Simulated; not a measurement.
For tetradymite Bi2Te3, PBEsol (plane waves, PAW) gives:

lattice parameter a: 4.381 Å
lattice parameter c: 30.310 Å
cohesive energy: 3.08 eV/atom
band gap at the measured cell: 0.24 eV
enthalpy of formation: -0.225 eV/atom

Task: What does HSE06 (PAW) give for the same quantities?

Result: 
- lattice constant a: 4.391 Å (rises by 0.2 %)
- lattice parameter c: 32.429 Å (increases by 7.0 %)
- cohesive energy: 2.49 eV/atom (decreases by 0.59 eV/atom)
- band gap at the measured cell: 0.64 eV (increases by 0.40 eV)
- formation enthalpy: -0.257 eV/atom (moves by -0.032 eV/atom)

For comparison: lattice constant a 4.386 Å (measured, temperature not stated, no zero-point or thermal correction; as tabulated in Luo et al. (2012), arXiv:1308.1523); lattice parameter c 30.497 Å (measured, temperature not stated, not corrected to a static lattice; as tabulated in Luo et al. (2012), arXiv:1308.1523); formation enthalpy -0.163 ± 0.004 eV/atom (measured, 298 K, copied from a table, unchecked, no zero-point or thermal correction; as tabulated in Wang et al. (2021), doi:10.1038/s41598-021-94550-5).

Changes are worked out from the printed values.

Unless a cell is named, each level is at its own relaxed cell (PBEsol 33.59, HSE06 36.10 Å³/atom).

Levels without +SOC leave out spin–orbit coupling, which shifts energies and cells of such heavy elements.

Levels without +SOC have no spin–orbit coupling; where heavier elements are present it shifts gaps, mostly down, and can invert bands. Density-functional gaps are differences of (generalised) Kohn–Sham levels.

Caveats: the cell comes from a level without a dispersion term, which matters for the spacing of layers, chains or molecules (PBEsol, HSE06). The program's density-functional and Hartree–Fock values are scalar-relativistic unless marked +SOC, with PAW data made under PBE.
